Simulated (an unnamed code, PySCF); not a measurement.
A calculation on zinc-blende GaAs returned lattice constant a 5.745 Å, bulk modulus 60.3 GPa.

For reference: lattice constant a 5.64 Å (measured, static lattice: zero-point anharmonic expansion removed; as tabulated in Mejia-Rodriguez and Trickey (2018), arXiv:1807.09216); bulk modulus 76.7 GPa (measured, 0 K value with the zero-point phonon effect removed; as tabulated in Mejia-Rodriguez and Trickey (2018), arXiv:1807.09216).

**Question.** Which level of theory produced these numbers?
(A) PBE (unnamed code)
(B) Hartree–Fock (unnamed code)
(C) PBE0 (unnamed code)
(D) CCSD (PySCF)

**Answer.** A, PBE (unnamed code)

The others give: PBE0 5.677 Å, 73.5 GPa; Hartree–Fock 5.755 Å, 79.5 GPa; CCSD 5.716 Å, 72.9 GPa.

Unless a cell is named, each level is at its own relaxed cell (CCSD 23.34, Hartree–Fock 23.82, PBE 23.71, PBE0 22.87 Å³/atom).

The unnamed code's density-functional and Hartree–Fock values are scalar-relativistic unless marked +SOC, with PAW data made under PBE.
